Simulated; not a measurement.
# CHAl+ (doublet): inputs that go wrong

2 inputs are run for CHAl+ (doublet) as typed; the log has to tell whether the result can be used and what must change.

The runs use an electronic-structure code, Gaussian basis; the settings change from run to run.

26 further runs of the same task are left out: 9 for a known fault of the program, 7 that didn't finish, 10 set aside as unsound or not needed.

### 1 What is computed

The geometry is a PBE0/def2-TZVP stationary point (not a proven minimum) of the parent state, kept for this charge and spin.

3 atoms, charge 1, spin multiplicity 2.

Atoms are counted from 1 here; the program's logs count them from 0.

Bond lengths: Al1–C2 1.924 Å, Al1–H3 1.591 Å. Angles: C2–Al1–H3 180.0°.

### 2 Attempt 1

in.yaml reads:

```yaml
crystal:
  periodic: [false, false, false]
  atoms:
    - {symbol: Al, position_ang: [0.000000, 0.000000, 0.110806]}
    - {symbol: C, position_ang: [0.000000, 0.000000, -1.812723]}
    - {symbol: H, position_ang: [0.000000, 0.000000, 1.701917]}
basis:
  gaussian: {orbitals: def2-SVP}
total_charge: 1
magnetization: {spin_polarized: false, initial_magnetization: 1}
correlation: {method: mp2, frozen_orbitals: {Al: 0}}
scf: {lower_state_search: light}
```

Started as:

```sh
$ dft run in.yaml --threads 1 --pin off --events-out ev --progress --plain --max-ram 2393MiB
```

Output:

```text
Functional definition: HF
  name "HF"
  cite "Fock, Z. Phys. 61, 126 (1930) doi:10.1007/BF01340294"
  parent pbe
  exchange = exact_x
  correlation = 0
Error: "frozen_orbitals" has no count for C
```

It took 0.03 s on 1 thread of Arm Neoverse V2, shared host.

Diagnosis: The run was refused. The frozen-orbital counts are incomplete or too large. Cure: leave frozen_orbitals out, or give each element a count that its core has.

### 3 Attempt 2

in.yaml reads:

```yaml
crystal:
  periodic: [false, false, false]
  atoms:
    - {symbol: Al, position_ang: [0.000000, 0.000000, 0.110806]}
    - {symbol: C, position_ang: [0.000000, 0.000000, -1.812723]}
    - {symbol: H, position_ang: [0.000000, 0.000000, 1.701917]}
basis:
  gaussian: {orbitals: cc-pVDZ}
total_charge: 1
magnetization: {spin_polarized: false, initial_magnetization: 5}
correlation: {method: mp2, electrons: valence}
accuracy: high
output: {forces: true}
```

The command is unchanged.

Output, cut to the lines that bear on the results:

```text
Functional definition: HF
  name "HF"
  cite "Fock, Z. Phys. 61, 126 (1930) doi:10.1007/BF01340294"
  parent pbe
[...]
723 factors; integrals over basis functions are off by at most 3.3e-9 eV
[...]
mean field -7611.51808041 eV, -279.7181301827 hartree, gradient 2.8e-8 eV, S^2 8.750000; 8 other end points of the search recorded, 0 dependent functions left out
[...]
6 core orbitals not correlated: weight in the atoms' cores, before any rotation towards them, 1.000 or more for the frozen orbitals, at most 0.000 for the correlated occupied ones
reference -7611.51808041 eV, -279.7181301827 hartree; 6, 1 occupied and 25, 30 virtual orbitals, 723 factors
second order -2.25617323 eV of doubles, -0.03793621 eV of singles
[...]
Total energy: -7613.81218984 eV, -279.8024371494 hartree
Atom 0 at     0.000000     0.000000     0.110806 Å, force    -0.000000     0.000000    -6.498339 eV/Å
Atom 1 at     0.000000     0.000000    -1.812723 Å, force     0.000000    -0.000000     0.147752 eV/Å
Atom 2 at     0.000000     0.000000     1.701917 Å, force    -0.000000    -0.000000     6.350587 eV/Å
Dipole moment:    -0.000000    -0.000000     1.015958 e Å
```

Run time: 1.3 s. Hardware: 1 thread of Arm Neoverse V2, shared host.

**Diagnosis.** The run converged, which proves nothing about the input. Far too many unpaired electrons are asked for. Its energy belongs to the state of multiplicity 6, not to the doublet that was meant. To mend it, set initial_magnetization to that of the wanted state.

### 4 Summary

```csv
attempt,level,ended,cause,time
1,MP2 on ROHF/def2-SVP,refused,the frozen-orbital counts are incomplete or too large,0.03 s
2,MP2 on ROHF/cc-pVDZ,converged,far too many unpaired electrons are asked for,1.3 s
```

1 refused, 1 converged. The input that converges on a wrong geometry or spin is the dangerous one: no error points at it, so geometry and ⟨S²⟩ have to be checked.
